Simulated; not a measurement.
According to the unnamed program at the r²SCAN level (PAW), ZrSe2 in the CdI2 type structure (P-3m1) relaxes to a = 3.810 Å, c = 6.414 Å. Zr has 6 nearest neighbours from 2.70 Å (octahedral); Se has 3 nearest neighbours from 2.70 Å (trigonal pyramidal). Its formation energy from the elements is -1.58 eV/atom, with no fitted shifts.

It is gapped at this level: 0.76 eV (indirect). The valence maximum lies at Γ and the conduction minimum at L (3 equivalent valleys).

Measured, for comparison: gap (eV) 1.18 [fundamental, indirect; temperature not stated; sources disagree; as given in Miłosz Rybak, Tomasz Woźniak, Magdalena Birowska et al., Nanomaterials (2022), arXiv:2210.12074] against 0.76 (no spin–orbit coupling); a (Å) 3.770 [temperature not stated; as given in Torbjörn Björkman, The Journal of Chemical Physics (2014), arXiv:1406.2436] against 3.810; c (Å) 6.122 [temperature not stated; as given in Torbjörn Björkman, The Journal of Chemical Physics (2014), arXiv:1406.2436] against 6.414. The calculation is for a static lattice.

Symmetry was held in the r²SCAN relaxation. The run is not spin-polarised. A crystal of weakly bound layers computed without a dispersion correction: the cell and the soft elastic constants depend strongly on that. The references are the lowest solids computed at this level, not always the standard phases. Scalar-relativistic: spin–orbit coupling is off unless named, which matters more the heavier the elements.

Potentials: the earlier of the program's two PAW sets. The files were generated under PBE; for other functionals the program regenerates the frozen cores, and for LDA and PBEsol the local potential too.
